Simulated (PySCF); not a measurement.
# SiO2 (silicon dioxide molecule): r2SCAN/STO-3G

What is the vertical ionisation energy of SiO2 (silicon dioxide molecule) at r2SCAN/STO-3G? Input form: a Python script.

Program for the calculation: PySCF 2.14.0.

7 further runs of the same task are left out: 7 set aside as unsound or not needed.

**1. Starting point**

The species is SiO2 (3 atoms), meant as a singlet with charge 0. SMILES: `O=[Si]=O`. Geometry: relaxed at PBE0-D4/def2-TZVP.

Bond lengths: O1–Si2 1.506 Å, Si2–O3 1.506 Å. Angles: O1–Si2–O3 180.0°.

**2. The energy at r2SCAN/STO-3G**

The input, mol.xyz:

```xyz
3

O      0.697730     1.229600     0.518760
Si    -0.000010     0.000000     0.000000
O     -0.697730    -1.229610    -0.518760
```

The input, input.py:

```python
from pyscf import gto, dft

mol = gto.Mole()
mol.atom = 'mol.xyz'
mol.max_memory = 1860
mol.charge = 0
mol.basis = 'sto-3g'
mol.verbose = 4
mol.build()

myscf = dft.RKS(mol, xc='r2scan')
myscf.conv_tol = 1e-10
myscf.grids.level = 5
myscf.kernel()
if not myscf.converged:
    myscf = myscf.newton().run(myscf.mo_coeff, myscf.mo_occ)

energy = myscf.e_tot
print('Final energy', energy)
```

Launch:

```
$ OMP_NUM_THREADS=1 python input.py
```

What it wrote:

```text
PySCF version 2.14.0

[INPUT] num. atoms = 3
[INPUT] num. electrons = 30
[INPUT] charge = 0
[INPUT] spin (= nelec alpha-beta = 2S) = 0
[INPUT] symmetry False subgroup None
[INPUT] Mole.unit = angstrom
[INPUT] Symbol           X                Y                Z      unit          X                Y                Z       unit  Magmom
[INPUT]  1 O      0.697730000000   1.229600000000   0.518760000000 AA    1.318518608893   2.323607242765   0.980314324379 Bohr   0.0
[INPUT]  2 Si    -0.000010000000   0.000000000000   0.000000000000 AA   -0.000018897261   0.000000000000   0.000000000000 Bohr   0.0
[INPUT]  3 O     -0.697730000000  -1.229610000000  -0.518760000000 AA   -1.318518608893  -2.323626140026  -0.980314324379 Bohr   0.0

nuclear repulsion = 89.9564389905779
number of shells = 11
number of NR pGTOs = 57
number of NR cGTOs = 19
basis = sto-3g
ecp = {}

******** <class 'pyscf.dft.rks.RKS'> ********
method = RKS
initial guess = minao
damping factor = 0
level_shift factor = 0
DIIS = <class 'pyscf.scf.diis.CDIIS'>
diis_start_cycle = 1
diis_space = 8
diis_damp = 0
SCF conv_tol = 1e-10
SCF conv_tol_grad = None
SCF max_cycles = 50
direct_scf = True
direct_scf_tol = 1e-13
XC library pyscf.dft.libxc version 7.0.0
    S. Lehtola, C. Steigemann, M. J.T. Oliveira, and M. A.L. Marques.,  SoftwareX 7, 1–5 (2018)
XC functionals = r2scan
    J. W. Furness, A. D. Kaplan, J. Ning, J. P. Perdew, and J. Sun.,  J. Phys. Chem. Lett. 11, 8208-8215 (2020)
    J. W. Furness, A. D. Kaplan, J. Ning, J. P. Perdew, and J. Sun.,  J. Phys. Chem. Lett. 11, 9248-9248 (2020)
    J. W. Furness, A. D. Kaplan, J. Ning, J. P. Perdew, and J. Sun.,  J. Phys. Chem. Lett. 11, 8208-8215 (2020)
    J. W. Furness, A. D. Kaplan, J. Ning, J. P. Perdew, and J. Sun.,  J. Phys. Chem. Lett. 11, 9248-9248 (2020)
radial grids:
    Treutler-Ahlrichs [JCP 102, 346 (1995); DOI:10.1063/1.469408] (M4) radial grids

becke partition: Becke, JCP 88, 2547 (1988); DOI:10.1063/1.454033
pruning grids: <function nwchem_prune>
grids dens level: 5
symmetrized grids: False
atomic radii adjust function: <function treutler_atomic_radii_adjust>
small_rho_cutoff = 0
Set gradient conv threshold to 1e-05
Initial guess from minao.
tot grids = 129512
init E= -434.575712549063
  HOMO = -0.385356103635581  LUMO = -0.0943899294916845  gap/eV = 7.91759
cycle= 1 E= -433.85637950244  delta_E= 0.719  |g|= 1.04  |ddm|= 2.86
  HOMO = 0.156015097154013  LUMO = 0.242324375343707  gap/eV = 2.34860
cycle= 2 E= -432.738484961538  delta_E= 1.12  |g|= 1.76  |ddm|= 4.51
  HOMO = -0.110282158519655  LUMO = 0.0803276709123649  gap/eV = 5.18676
cycle= 3 E= -434.327326288547  delta_E= -1.59  |g|= 0.195  |ddm|= 3.38
  HOMO = -0.115376019976361  LUMO = 0.060773924243936  gap/eV = 4.79328
cycle= 4 E= -434.341024664526  delta_E= -0.0137  |g|= 0.0464  |ddm|= 0.232
  HOMO = -0.111849047269903  LUMO = 0.0620412453141173  gap/eV = 4.73180
cycle= 5 E= -434.341735141708  delta_E= -0.00071  |g|= 0.0101  |ddm|= 0.0472
  HOMO = -0.110973387509002  LUMO = 0.0625492091783827  gap/eV = 4.72179
cycle= 6 E= -434.341764459022  delta_E= -2.93e-05  |g|= 0.0048  |ddm|= 0.0125
  HOMO = -0.110909510692747  LUMO = 0.062579775397631  gap/eV = 4.72088
cycle= 7 E= -434.34177043915  delta_E= -5.98e-06  |g|= 0.00168  |ddm|= 0.0046
  HOMO = -0.110772591650989  LUMO = 0.0626240819019886  gap/eV = 4.71836
cycle= 8 E= -434.341771419903  delta_E= -9.81e-07  |g|= 0.000221  |ddm|= 0.00196
  HOMO = -0.110753221464785  LUMO = 0.0626297184527438  gap/eV = 4.71799
cycle= 9 E= -434.341771437107  delta_E= -1.72e-08  |g|= 4.12e-06  |ddm|= 0.00031
  HOMO = -0.110753581063163  LUMO = 0.0626296152595854  gap/eV = 4.71800
cycle= 10 E= -434.341771437112  delta_E= -5.46e-12  |g|= 4.69e-08  |ddm|= 5.5e-06
  HOMO = -0.110753596052287  LUMO = 0.0626296102470744  gap/eV = 4.71800
Extra cycle  E= -434.341771437113  delta_E= -1.02e-12  |g|= 1.16e-07  |ddm|= 2.23e-07
converged SCF energy = -434.341771437113
Final energy -434.34177143711344
```

Run time: 3.6 s. Hardware: 1 thread of Arm Neoverse V1, shared host; peak memory 0.2 GiB.

**3. The doublet cation at the same level**

The input, run.py:

```python
from pyscf import gto, dft

system = gto.M(
    atom=[
    ('O', (0.697730, 1.229600, 0.518760)),
    ('Si', (-0.000010, 0.000000, -0.000000)),
    ('O', (-0.697730, -1.229610, -0.518760)),
],
    basis='sto-3g',
    max_memory=1860,
    spin=1,
    charge=1,
    verbose=3,
)

mf = dft.UKS(system)
mf.xc = 'r2scan'
mf.grids.level = 5
mf.conv_tol = 1e-10
mf.kernel()
if not mf.converged:
    mf = mf.newton().run(mf.mo_coeff, mf.mo_occ)

e_tot = mf.e_tot
print('Final energy', e_tot)
```

Launch:

```
$ OMP_NUM_THREADS=1 python run.py
```

What it wrote:

```text
converged SCF energy = -434.057385711634  <S^2> = 0.80098747  2S+1 = 2.0503536
Final energy -434.057385711634
```

It took 11 s on 1 thread of Arm Neoverse V1, shared host; peak memory 0.21 GiB.

**4. Outcome**

At r2SCAN/STO-3G:

```
                                          quantity          value
                        singlet SiO2: total energy  -434.34177 Eh
                       singlet SiO2: dipole moment         0.00 D
                         singlet SiO2: HOMO energy       -3.01 eV
                         singlet SiO2: LUMO energy        1.70 eV
                       singlet SiO2: HOMO–LUMO gap        4.72 eV
                      doublet cation: total energy  -434.05739 Eh
doublet cation: HOMO energy (highest over α and β)      -13.33 eV
 doublet cation: LUMO energy (lowest over α and β)      -12.25 eV
                              doublet cation: ⟨S²⟩          0.801
vertical ionisation energy (to the doublet cation)       7.739 eV
```

The vertical ionisation energy comes to 7.74 eV (747 kJ/mol). −ε(HOMO) before ionisation, 3.01 eV, is 4.72 eV below this ionisation energy. In a minimal basis such a difference can be off by several eV, whatever the method. Mulliken charges (singlet SiO2) run from -0.36 on O1 to +0.72 on Si2. Mulliken charges (doublet cation) run from -0.10 on O1 to +1.20 on Si2.
